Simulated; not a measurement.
# Computed properties of KNbO3

KNbO3:
```cif
data_KNbO3
_chemical_formula_sum 'K1 Nb1 O3'
_space_group_name_H-M_alt 'Pm-3m'
_space_group_IT_number 221
_space_group_name_Hall '-P 4 2 3'
_cell_length_a 3.98130
_cell_length_b 3.98130
_cell_length_c 3.98130
_cell_angle_alpha 90.000
_cell_angle_beta 90.000
_cell_angle_gamma 90.000
loop_
_atom_site_label
_atom_site_type_symbol
_atom_site_symmetry_multiplicity
_atom_site_Wyckoff_symbol
_atom_site_fract_x
_atom_site_fract_y
_atom_site_fract_z
_atom_site_occupancy
K1 K 1 a 0.00000 0.00000 0.00000 1
Nb1 Nb 1 b 0.50000 0.50000 0.50000 1
O1 O 3 c 0.00000 0.50000 0.50000 1
```

Space group Pm-3m (No. 221), cubic perovskite; conventional cell a = b = c = 3.9813 Å, α = β = γ = 90.00°.

Method: the unnamed program at the HSE06 level (PAW). The cell and atoms are relaxed at this level. Other levels are named where they apply.

Cell and energy:

```
Quantity              Value
---------------  ----------
Volume per atom    12.62 Å³
Density          4.74 g/cm³
```

Electronic structure:

```
Property                                                                                          Result
----------------------------------------  --------------------------------------------------------------
Band gap                                                                              2.85 eV (indirect)
Valence-band maximum                                                                                at R
Conduction-band minimum                                                                             at Γ
Smallest direct gap on the standard path                                                         3.56 eV
Gap with spin–orbit coupling              2.80 eV (at the special points and the edges found without it)
```

Mechanics:

```
Item                                  Value
----------------------------------  -------
Bulk modulus (Birch–Murnaghan fit)  202 GPa
Pressure derivative B′                  4.4
```

Charges:

```
Item                                  Value
-------------  ----------------------------
Bader charges  K +0.84, Nb +2.96, O -1.27 e
```

Measured values beside these (the calculation is for a static lattice, so differences also hold thermal and zero-point effects unless the basis says static lattice):

| quantity | measured | HSE06 | basis and source |
|---|---|---|---|
| a (Å) | 4.020 | 3.981 | high temperature; as given in Yubo Zhang, Jianwei Sun, John P. Perdew et al., Physical review. B. (2017), arXiv:1702.04817 |

This is a known high-temperature phase of the composition, computed here at zero pressure and temperature. Symmetry was held in the HSE06 relaxation; whether a distortion lowers the energy is not shown. No spin polarisation was allowed. The hybrid was solved on a coarse mesh, the path and, where they were found, the r²SCAN edge points; its band edges are the extreme levels among these. Spin–orbit coupling is left out wherever it is not named.

Potentials: the later of the program's two PAW sets.
